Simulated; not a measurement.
A calculation on fcc Au returned lattice constant a 4.047 Å, bulk modulus 194 GPa.

For reference: lattice constant a 4.062 Å (measured, static lattice: zero-point anharmonic expansion removed; as tabulated in Mejia-Rodriguez and Trickey (2018), arXiv:1807.09216); bulk modulus 182 GPa (measured, 0 K value with the zero-point phonon effect removed, sources range from 175 to 182; as tabulated in Mejia-Rodriguez and Trickey (2018), arXiv:1807.09216).

**Question.** Which level of theory produced these numbers?
(A) r²SCAN
(B) PBEsol+SOC
(C) r²SCAN+SOC
(D) LDA

**Answer.** D, LDA

The others give: r²SCAN+SOC 4.111 Å, 161 GPa; r²SCAN 4.125 Å, 154 GPa; PBEsol+SOC 4.072 Å, 182 GPa.

Unless a cell is named, each level is at its own relaxed cell (LDA 16.58, PBEsol+SOC 16.88, r²SCAN 17.54, r²SCAN+SOC 17.37 Å³/atom).

The program's density-functional and Hartree–Fock values are scalar-relativistic unless marked +SOC, with PAW data made under PBE.
